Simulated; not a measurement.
**BO+ (triplet): from Hartree-Fock to the top rungs, cc-pVDZ**

How much of the correlation energy of BO+ (triplet) does each wave-function method recover here?

The runs use an electronic-structure code, Gaussian basis; cc-pVDZ, core rule «outside noble gas», up to 2 orbitals frozen.

The runs, in order: UHF; CCSD(T) on ROHF; CCSD(T) on UHF; BCCD(T) on ROHF; CISD; CCSDT(Q) on ROHF; CCSDT(Q) on UHF; CISDTQ; CCSDTQ on ROHF; CCSDTQ on UHF; CASSCF and MRCISD+Q, 8 electrons in 8 orbitals; CASSCF and NEVPT2, 8 electrons in 8 orbitals; Full CI.

5 further runs of the same task are left out: 2 for a known fault of the program, 3 set aside as unsound or not needed.

## (1) What is computed

The geometry is a PBE0/def2-TZVP stationary point (not a proven minimum) of the parent state, kept for this charge and spin.

2 atoms, charge 1, spin multiplicity 3.

Atoms are counted from 1 here; the program's logs count them from 0.

Bond lengths: B1–O2 1.185 Å.

In the tables R marks a restricted open-shell determinant and U an unrestricted one; 'valence' is the active space of 8 electrons in 8 orbitals; energies count from the table's Hartree-Fock row.

## (2) UHF

The input, in.yaml:

```yaml
crystal:
  periodic: [false, false, false]
  atoms:
    - {symbol: B, position_ang: [0.000000, 0.000000, 0.000000]}
    - {symbol: O, position_ang: [0.000000, 0.000000, 1.185000]}
basis:
  gaussian: {orbitals: cc-pVDZ}
total_charge: 1
magnetization: {spin_polarized: true, initial_magnetization: 2}
hamiltonian: {xc: hf}
output: {orbitals: {seedname: orbitals}}
```

The run is started by

```console
$ dft run in.yaml --threads 1 --pin off --events-out ev --progress --plain --max-ram 2816MiB --backend cpu
```

The program printed:

```text
Functional definition: HF
  name "HF"
  cite "Fock, Z. Phys. 61, 126 (1930) doi:10.1007/BF01340294"
  parent pbe
  exchange = exact_x
  correlation = 0
260 factors; integrals over basis functions are off by at most 8.2e-4 eV
mean field evaluation 1: about -2692.2407 eV, gradient 3.0e1 eV
mean field evaluation 2: about -2692.2427 eV, gradient 3.0e1 eV
mean field evaluation 4: about -2696.2291 eV, gradient 2.2e0 eV
mean field evaluation 8: about -2696.3019 eV, gradient 3.9e-3 eV
mean field evaluation 16: about -2694.0974 eV, gradient 2.9e0 eV
mean field -2696.30188929 eV, -99.0872668124 hartree, gradient 1.3e-5 eV, S^2 2.003299; 0 other end points of the search recorded, 0 dependent functions left out
reference -2696.30188929 eV, -99.0872668124 hartree; 7, 5 occupied and 21, 23 virtual orbitals, 260 factors
Total energy: -2696.30188929 eV, -99.0872668124 hartree
```

Wall time 0.12 s (1 thread of AMD EPYC 7R13, shared host).

From the report: ⟨S²⟩ of the determinant 2.003 (pure triplet: 2.00).

## (3) CCSD(T) on ROHF

The input, in.yaml:

```yaml
crystal:
  periodic: [false, false, false]
  atoms:
    - {symbol: B, position_ang: [0.000000, 0.000000, 0.000000]}
    - {symbol: O, position_ang: [0.000000, 0.000000, 1.185000]}
basis:
  gaussian: {orbitals: cc-pVDZ}
total_charge: 1
magnetization: {spin_polarized: false, initial_magnetization: 2}
correlation: {method: ccsd_t, electrons: outside_noble_gas}
```

The command is unchanged.

The program printed, cut to the lines that bear on the results:

```text
Functional definition: HF
  name "HF"
  cite "Fock, Z. Phys. 61, 126 (1930) doi:10.1007/BF01340294"
  parent pbe
[...]
260 factors; integrals over basis functions are off by at most 8.2e-4 eV
[...]
mean field -2696.21606992 eV, -99.0841130085 hartree, gradient 2.4e-6 eV, S^2 2.000000; 3 other end points of the search recorded, 0 dependent functions left out
[...]
determinant -2696.21606992 eV, -99.0841130085 hartree, with singles and doubles -2701.23485593 eV, -99.2685499926 hartree
determinant -2694.15617286 eV, -99.0084131881 hartree, with singles and doubles -2699.44697725 eV, -99.2028466630 hartree
2 core orbitals not correlated: weight in the atoms' cores, before any rotation towards them, 1.000 or more for the frozen orbitals, at most 0.000 for the correlated occupied ones
reference -2696.21606992 eV, -99.0841130085 hartree; 5, 3 occupied and 21, 23 virtual orbitals, 260 factors
second order -4.51701279 eV of doubles, -0.06306489 eV of singles
cycle   1  -5.01984067 eV  change   -1.1e-3 eV  update   7.1e-4
[...]
cycle   7  -5.02062000 eV  change    5.3e-6 eV  update   3.6e-6
perturbative correction -0.11793083 eV, -0.0043338781 hartree
Total energy: -2701.35462075 eV, -99.2729512686 hartree
```

Wall time 0.7 s (1 thread of AMD EPYC 7R13, shared host).

From the report: correlation -5.1386 eV; T1 0.021; largest double amplitude 0.06.

## (4) CCSD(T) on UHF

in.yaml, as its differences from that of step 3:

```diff
@@ -8,3 +8,3 @@
 total_charge: 1
-magnetization: {spin_polarized: false, initial_magnetization: 2}
+magnetization: {spin_polarized: true, initial_magnetization: 2}
 correlation: {method: ccsd_t, electrons: outside_noble_gas}
```

The command is unchanged.

The program printed, cut to the lines that bear on the results:

```text
Functional definition: HF
  name "HF"
  cite "Fock, Z. Phys. 61, 126 (1930) doi:10.1007/BF01340294"
  parent pbe
[...]
260 factors; integrals over basis functions are off by at most 8.2e-4 eV
[...]
mean field -2696.30188929 eV, -99.0872668124 hartree, gradient 4.1e-6 eV, S^2 2.003299; 5 other end points of the search recorded, 0 dependent functions left out
determinant -2696.30188929 eV, -99.0872668124 hartree, with singles and doubles -2701.23622525 eV, -99.2686003141 hartree
determinant -2694.26577111 eV, -99.0124408495 hartree, with singles and doubles -2699.44876827 eV, -99.2029124820 hartree
2 core orbitals not correlated: weight in the atoms' cores, before any rotation towards them, 1.000 or more for the frozen orbitals, at most 0.000 for the correlated occupied ones
reference -2696.30188929 eV, -99.0872668124 hartree; 5, 3 occupied and 21, 23 virtual orbitals, 260 factors
second order -4.48732219 eV of doubles, -0.00000000 eV of singles
cycle   1  -4.93539381 eV  change   -1.1e-3 eV  update   7.0e-4
[...]
cycle   7  -4.93615927 eV  change    4.6e-6 eV  update   3.4e-6
perturbative correction -0.11716685 eV, -0.0043058023 hartree
Total energy: -2701.35521541 eV, -99.2729731221 hartree
```

It took 0.85 s on 1 thread of AMD EPYC 7R13, shared host.

From the report: ⟨S²⟩ of the determinant 2.003 (pure triplet: 2.00); correlation -5.0533 eV; T1 0.019; largest double amplitude 0.06.

## (5) BCCD(T) on ROHF

in.yaml, as its differences from that of step 4:

```diff
@@ -8,3 +8,3 @@
 total_charge: 1
-magnetization: {spin_polarized: true, initial_magnetization: 2}
-correlation: {method: ccsd_t, electrons: outside_noble_gas}
+magnetization: {spin_polarized: false, initial_magnetization: 2}
+correlation: {method: bccd_t, electrons: outside_noble_gas}
```

The command is unchanged.

The program printed, cut to the lines that bear on the results:

```text
Functional definition: HF
  name "HF"
  cite "Fock, Z. Phys. 61, 126 (1930) doi:10.1007/BF01340294"
  parent pbe
[...]
260 factors; integrals over basis functions are off by at most 8.2e-4 eV
[...]
mean field -2696.21606992 eV, -99.0841130085 hartree, gradient 2.4e-6 eV, S^2 2.000000; 3 other end points of the search recorded, 0 dependent functions left out
[...]
determinant -2696.21606992 eV, -99.0841130085 hartree, with singles and doubles -2701.23485593 eV, -99.2685499926 hartree
determinant -2694.15617286 eV, -99.0084131881 hartree, with singles and doubles -2699.44697725 eV, -99.2028466630 hartree
2 core orbitals not correlated: weight in the atoms' cores, before any rotation towards them, 1.000 or more for the frozen orbitals, at most 0.000 for the correlated occupied ones
reference -2696.21606992 eV, -99.0841130085 hartree; 5, 3 occupied and 21, 23 virtual orbitals, 260 factors
second order -4.51701279 eV of doubles, -0.06306489 eV of singles
cycle   1  -5.00562197 eV  change    1.3e-2 eV  update   1.0e-2
[...]
cycle   9  -5.00433843 eV  change   -1.0e-6 eV  update   2.5e-6
perturbative correction -0.13250470 eV, -0.0048694579 hartree
Total energy: -2701.35291305 eV, -99.2728885118 hartree
```

It took 0.82 s on 1 thread of AMD EPYC 7R13, shared host.

From the report: correlation -5.1368 eV; largest double amplitude 0.05.

## (6) CISD

in.yaml, as its differences from that of step 5:

```diff
@@ -9,2 +9,2 @@
 magnetization: {spin_polarized: false, initial_magnetization: 2}
-correlation: {method: bccd_t, electrons: outside_noble_gas}
+correlation: {active_space: {ras: {orbitals: [3, 2, 21], electrons: 8, max_holes: 2, max_particles: 2}, fixed_orbitals: true}}
```

Same command.

The program printed:

```text
Functional definition: HF
  name "HF"
  cite "Fock, Z. Phys. 61, 126 (1930) doi:10.1007/BF01340294"
  parent pbe
  exchange = exact_x
  correlation = 0
260 factors; integrals over basis functions are off by at most 8.2e-4 eV
mean field evaluation 1: about -2692.5150 eV, gradient 3.8e1 eV
mean field evaluation 2: about -2692.5169 eV, gradient 3.8e1 eV
mean field evaluation 4: about -2696.1687 eV, gradient 2.5e0 eV
mean field evaluation 8: about -2696.2161 eV, gradient 5.0e-4 eV
mean field evaluation 16: about -2696.2161 eV, gradient 8.9e-5 eV
mean field -2696.21606992 eV, -99.0841130085 hartree, gradient 2.4e-6 eV, S^2 2.000000; 2 other end points of the search recorded, 0 dependent functions left out
reference -2696.21606992 eV, -99.0841130085 hartree; 7, 5 occupied and 21, 23 virtual orbitals, 260 factors
state -2701.07966641 eV, -99.2628468830 hartree
Total energy: -2701.07966641 eV, -99.2628468830 hartree
```

Run time: 0.73 s. Hardware: 1 thread of AMD EPYC 7R13, shared host.

From the report: 9,568 determinants.

## (7) CCSDT(Q) on ROHF

in.yaml, as its differences from that of step 6:

```diff
@@ -9,2 +9,2 @@
 magnetization: {spin_polarized: false, initial_magnetization: 2}
-correlation: {active_space: {ras: {orbitals: [3, 2, 21], electrons: 8, max_holes: 2, max_particles: 2}, fixed_orbitals: true}}
+correlation: {method: ccsdt_q, electrons: outside_noble_gas}
```

The command is unchanged.

The program printed, cut to the lines that bear on the results:

```text
Functional definition: HF
  name "HF"
  cite "Fock, Z. Phys. 61, 126 (1930) doi:10.1007/BF01340294"
  parent pbe
[...]
459 factors; integrals over basis functions are off by at most 1.4e-7 eV
[...]
a density is far from that of the atoms, so the factors are made again for it
479 factors; integrals over basis functions are off by at most 1.3e-7 eV
[...]
mean field -2696.21611400 eV, -99.0841146286 hartree, gradient 2.4e-6 eV, S^2 2.000000; 4 other end points of the search recorded, 0 dependent functions left out
[...]
determinant -2696.21611400 eV, -99.0841146286 hartree, with singles and doubles -2701.23490076 eV, -99.2685516401 hartree
determinant -2694.15621752 eV, -99.0084148292 hartree, with singles and doubles -2699.44702349 eV, -99.2028483623 hartree
2 core orbitals not correlated: weight in the atoms' cores, before any rotation towards them, 1.000 or more for the frozen orbitals, at most 0.000 for the correlated occupied ones
reference -2696.21611400 eV, -99.0841146286 hartree; 5, 3 occupied and 21, 23 virtual orbitals, 479 factors
second order -4.51702301 eV of doubles, -0.06306493 eV of singles
cycle   1  -4.83353334 eV  change   -2.5e-1 eV  update   6.2e-2
[...]
cycle  17  -5.15714693 eV  change   -6.9e-8 eV  update   4.7e-7
perturbative correction -0.00700811 eV, -0.0002575431 hartree
Total energy: -2701.38026904 eV, -99.2738938258 hartree
```

It took 4.2 s on 1 thread of AMD EPYC 7R13, shared host.

From the report: correlation -5.1642 eV; T1 0.020; largest double amplitude 0.06.

## (8) CCSDT(Q) on UHF

in.yaml, as its differences from that of step 7:

```diff
@@ -8,3 +8,3 @@
 total_charge: 1
-magnetization: {spin_polarized: false, initial_magnetization: 2}
+magnetization: {spin_polarized: true, initial_magnetization: 2}
 correlation: {method: ccsdt_q, electrons: outside_noble_gas}
```

Same command.

The program printed, cut to the lines that bear on the results:

```text
Functional definition: HF
  name "HF"
  cite "Fock, Z. Phys. 61, 126 (1930) doi:10.1007/BF01340294"
  parent pbe
[...]
459 factors; integrals over basis functions are off by at most 1.4e-7 eV
[...]
a density is far from that of the atoms, so the factors are made again for it
479 factors; integrals over basis functions are off by at most 1.3e-7 eV
[...]
mean field -2696.30193358 eV, -99.0872684398 hartree, gradient 4.1e-6 eV, S^2 2.003299; 6 other end points of the search recorded, 0 dependent functions left out
determinant -2696.30193358 eV, -99.0872684398 hartree, with singles and doubles -2701.23627034 eV, -99.2686019711 hartree
determinant -2694.26581595 eV, -99.0124424971 hartree, with singles and doubles -2699.44881444 eV, -99.2029141784 hartree
2 core orbitals not correlated: weight in the atoms' cores, before any rotation towards them, 1.000 or more for the frozen orbitals, at most 0.000 for the correlated occupied ones
reference -2696.30193358 eV, -99.0872684398 hartree; 5, 3 occupied and 21, 23 virtual orbitals, 479 factors
second order -4.48733238 eV of doubles, -0.00000000 eV of singles
cycle   1  -4.74352602 eV  change   -2.6e-1 eV  update   6.3e-2
[...]
cycle  17  -5.07198398 eV  change   -1.2e-7 eV  update   5.4e-7
perturbative correction -0.00845233 eV, -0.0003106174 hartree
Total energy: -2701.38236989 eV, -99.2739710307 hartree
```

Wall time 3.8 s (1 thread of AMD EPYC 7R13, shared host).

From the report: ⟨S²⟩ of the determinant 2.003 (pure triplet: 2.00); correlation -5.0804 eV; T1 0.019; largest double amplitude 0.06.

## (9) CISDTQ

The input, in.yaml:

```yaml
crystal:
  periodic: [false, false, false]
  atoms:
    - {symbol: B, position_ang: [0.000000, 0.000000, 0.000000]}
    - {symbol: O, position_ang: [0.000000, 0.000000, 1.185000]}
basis:
  gaussian: {orbitals: cc-pVDZ}
total_charge: 1
magnetization: {spin_polarized: false, initial_magnetization: 2}
correlation: {active_space: {ras: {orbitals: [3, 2, 21], electrons: 8, max_holes: 4, max_particles: 4}, fixed_orbitals: true}}
```

The run is started by

```console
$ dft run in.yaml --threads 2 --pin off --events-out ev --progress --plain --max-ram 16896MiB --backend cuda --devices 0, --max-vram 18GiB
```

The program printed:

```text
Functional definition: HF
  name "HF"
  cite "Fock, Z. Phys. 61, 126 (1930) doi:10.1007/BF01340294"
  parent pbe
  exchange = exact_x
  correlation = 0
260 factors; integrals over basis functions are off by at most 8.2e-4 eV
mean field evaluation 1: about -2692.5150 eV, gradient 3.8e1 eV
mean field evaluation 2: about -2692.5169 eV, gradient 3.8e1 eV
mean field evaluation 4: about -2696.1688 eV, gradient 2.5e0 eV
mean field evaluation 8: about -2696.2161 eV, gradient 5.0e-4 eV
mean field evaluation 16: about -2696.2161 eV, gradient 8.9e-5 eV
mean field -2696.21606992 eV, -99.0841130085 hartree, gradient 2.4e-6 eV, S^2 2.000000; 2 other end points of the search recorded, 0 dependent functions left out
reference -2696.21606992 eV, -99.0841130085 hartree; 7, 5 occupied and 21, 23 virtual orbitals, 260 factors
state -2701.37367797 eV, -99.2736516087 hartree
Total energy: -2701.37367797 eV, -99.2736516087 hartree
```

Run time: 8.5 s. Hardware: 1 × H100 (card shared with other runs) with 2 threads of AMD EPYC 7R13, shared host; peak host memory 0.81 GiB.

From the report: 1,835,816 determinants.

## (10) CCSDTQ on ROHF

in.yaml, as its differences from that of step 9:

```diff
@@ -9,2 +9,2 @@
 magnetization: {spin_polarized: false, initial_magnetization: 2}
-correlation: {active_space: {ras: {orbitals: [3, 2, 21], electrons: 8, max_holes: 4, max_particles: 4}, fixed_orbitals: true}}
+correlation: {method: ccsdtq, electrons: outside_noble_gas}
```

Same command.

The program printed, cut to the lines that bear on the results:

```text
Functional definition: HF
  name "HF"
  cite "Fock, Z. Phys. 61, 126 (1930) doi:10.1007/BF01340294"
  parent pbe
[...]
459 factors; integrals over basis functions are off by at most 1.4e-7 eV
[...]
a density is far from that of the atoms, so the factors are made again for it
479 factors; integrals over basis functions are off by at most 1.3e-7 eV
[...]
mean field -2696.21611400 eV, -99.0841146286 hartree, gradient 2.4e-6 eV, S^2 2.000000; 4 other end points of the search recorded, 0 dependent functions left out
[...]
determinant -2696.21611400 eV, -99.0841146286 hartree, with singles and doubles -2701.23490039 eV, -99.2685516265 hartree
determinant -2694.15621752 eV, -99.0084148292 hartree, with singles and doubles -2699.44702311 eV, -99.2028483486 hartree
2 core orbitals not correlated: weight in the atoms' cores, before any rotation towards them, 1.000 or more for the frozen orbitals, at most 0.000 for the correlated occupied ones
reference -2696.21611400 eV, -99.0841146286 hartree; 5, 3 occupied and 21, 23 virtual orbitals, 479 factors
second order -4.51702301 eV of doubles, -0.06306493 eV of singles
cycle   1  -4.83353456 eV  change   -2.5e-1 eV  update   6.2e-2
[...]
cycle  18  -5.16469746 eV  change    2.6e-7 eV  update   6.5e-7
Total energy: -2701.38081146 eV, -99.2739137595 hartree
```

Run time: 27 s. Hardware: 1 × H100 (card shared with other runs) with 2 threads of AMD EPYC 7R13, shared host; peak host memory 0.85 GiB.

From the report: correlation -5.1647 eV; T1 0.020; largest double amplitude 0.06.

## (11) CCSDTQ on UHF

in.yaml, as its differences from that of step 10:

```diff
@@ -8,3 +8,3 @@
 total_charge: 1
-magnetization: {spin_polarized: false, initial_magnetization: 2}
+magnetization: {spin_polarized: true, initial_magnetization: 2}
 correlation: {method: ccsdtq, electrons: outside_noble_gas}
```

The command is unchanged.

The program printed, cut to the lines that bear on the results:

```text
Functional definition: HF
  name "HF"
  cite "Fock, Z. Phys. 61, 126 (1930) doi:10.1007/BF01340294"
  parent pbe
[...]
459 factors; integrals over basis functions are off by at most 1.4e-7 eV
[...]
a density is far from that of the atoms, so the factors are made again for it
479 factors; integrals over basis functions are off by at most 1.3e-7 eV
[...]
mean field -2696.30193358 eV, -99.0872684398 hartree, gradient 4.1e-6 eV, S^2 2.003299; 6 other end points of the search recorded, 0 dependent functions left out
determinant -2696.30193358 eV, -99.0872684398 hartree, with singles and doubles -2701.23627003 eV, -99.2686019597 hartree
determinant -2694.26581595 eV, -99.0124424971 hartree, with singles and doubles -2699.44881408 eV, -99.2029141654 hartree
2 core orbitals not correlated: weight in the atoms' cores, before any rotation towards them, 1.000 or more for the frozen orbitals, at most 0.000 for the correlated occupied ones
reference -2696.30193358 eV, -99.0872684398 hartree; 5, 3 occupied and 21, 23 virtual orbitals, 479 factors
second order -4.48733238 eV of doubles, -0.00000000 eV of singles
cycle   1  -4.74352723 eV  change   -2.6e-1 eV  update   6.3e-2
[...]
cycle  18  -5.07952034 eV  change    1.2e-7 eV  update   7.3e-7
Total energy: -2701.38145391 eV, -99.2739373691 hartree
```

Wall time 24 s (1 × H100 (card shared with other runs) with 2 threads of AMD EPYC 7R13, shared host); peak host memory 0.85 GiB.

From the report: ⟨S²⟩ of the determinant 2.003 (pure triplet: 2.00); correlation -5.0795 eV; T1 0.019; largest double amplitude 0.06.

## (12) CASSCF and MRCISD+Q, 8 electrons in 8 orbitals

The input, in.yaml:

```yaml
crystal:
  periodic: [false, false, false]
  atoms:
    - {symbol: B, position_ang: [0.000000, 0.000000, 0.000000]}
    - {symbol: O, position_ang: [0.000000, 0.000000, 1.185000]}
basis:
  gaussian: {orbitals: cc-pVDZ}
total_charge: 1
magnetization: {spin_polarized: false, initial_magnetization: 2}
correlation: {method: fic_mrcisd_q, electrons: outside_noble_gas, active_space: {window: {electrons: 8, orbitals: 8}, shells: [{species: B, l: s, shell: 2}, {species: B, l: p, shell: 2}, {species: O, l: s, shell: 2}, {species: O, l: p, shell: 2}]}}
```

The run is started by

```console
$ dft run in.yaml --threads 1 --pin off --events-out ev --progress --plain --max-ram 2816MiB --backend cpu
```

The program printed, cut to the lines that bear on the results:

```text
Functional definition: HF
  name "HF"
  cite "Fock, Z. Phys. 61, 126 (1930) doi:10.1007/BF01340294"
  parent pbe
[...]
459 factors; integrals over basis functions are off by at most 1.4e-7 eV
[...]
a density is far from that of the atoms, so the factors are made again for it
479 factors; integrals over basis functions are off by at most 1.3e-7 eV
[...]
mean field -2696.21611400 eV, -99.0841146286 hartree, gradient 2.4e-6 eV, S^2 2.000000; 3 other end points of the search recorded, 0 dependent functions left out
reference -2696.21611400 eV, -99.0841146286 hartree; 7, 5 occupied and 21, 23 virtual orbitals, 479 factors
state -2698.36149134 eV, -99.1629557917 hartree
contracted CI cycle   1: correlation 0.00000000 eV, 0.0000000000 hartree, residual 1.93e1 eV
contracted CI cycle   2: correlation -2.83892399 eV, -0.1043285323 hartree, residual 3.12e0 eV
contracted CI cycle   3: correlation -2.92183668 eV, -0.1073755175 hartree, residual 6.38e-1 eV
contracted CI cycle   4: correlation -2.92613613 eV, -0.1075335192 hartree, residual 1.60e-1 eV
contracted CI cycle   5: correlation -2.92637984 eV, -0.1075424756 hartree, residual 3.53e-2 eV
contracted CI cycle   6: correlation -2.92639184 eV, -0.1075429165 hartree, residual 8.96e-3 eV
contracted CI cycle   7: correlation -2.92639263 eV, -0.1075429457 hartree, residual 2.24e-3 eV
contracted CI cycle   8: correlation -2.92639268 eV, -0.1075429476 hartree, residual 5.42e-4 eV
state -2698.36149134 eV, -99.1629557917 hartree; corrected -2701.37116016 eV, -99.2735590806 hartree
Total energy: -2701.37116016 eV, -99.2735590806 hartree
Checks for a lower state left out: starts, orbital_swaps
```

It took 2.7 s on 1 thread of AMD EPYC 7R13, shared host.

From the report: 1,216 determinants; active occupations 1.99, 1.98, 1.97, 1.00, 0.99, 0.03, 0.02, 0.02.

[end of part 1 of 2]
